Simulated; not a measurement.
CaB$_{6}$:
```
CELL_PARAMETERS angstrom
      4.14788     0.00000     0.00000
      0.00000     4.14788     0.00000
      0.00000     0.00000     4.14788
ATOMIC_POSITIONS crystal
  Ca 0.00000 0.00000 0.00000
  B  0.20183 0.50000 0.50000
  B  0.79817 0.50000 0.50000
  B  0.50000 0.20183 0.50000
  B  0.50000 0.79817 0.50000
  B  0.50000 0.50000 0.20183
  B  0.50000 0.50000 0.79817
```

Relaxed with PBE. Special points in fractions of this cell's reciprocal vectors: Γ (0.000, 0.000, 0.000); X (0.000, 0.500, 0.000); M (0.500, 0.500, 0.000); R (0.500, 0.500, 0.500).

**Question.** List the band energies nearest the Fermi level at these points for PBE in a plane-wave PAW code.

**Answer.** In eV from the Fermi level; about four levels below and three above (degenerate sets whole), none deeper than 8.9 eV; points with the same levels are listed once.

```tsv
k	below	above
Γ	-5.34 -5.34 -0.37 -0.37 -0.37	2.78 2.78 2.78
X	-2.42 -2.42 -1.82 -0.12	0.02 3.14 3.14
M	-2.73 -2.73 -1.52 -1.52	3.03 3.03 3.99
R	-4.39 -4.39 -4.39 -1.13 -1.13 -1.13	4.21 4.67 4.67
```

Space group Pm-3m. Symmetry was held in the PBE relaxation. The measured gap is 1.00 eV (temperature not stated; as given in Zhigang Wu, D. J. Singh, R. E. Cohen, Physical Review B (2004), arXiv:cond-mat/0401246), which this level misses. The Fermi level of a semimetal is unsure by some 0.05 eV on such meshes.

Potentials: the later of the program's two PAW sets.
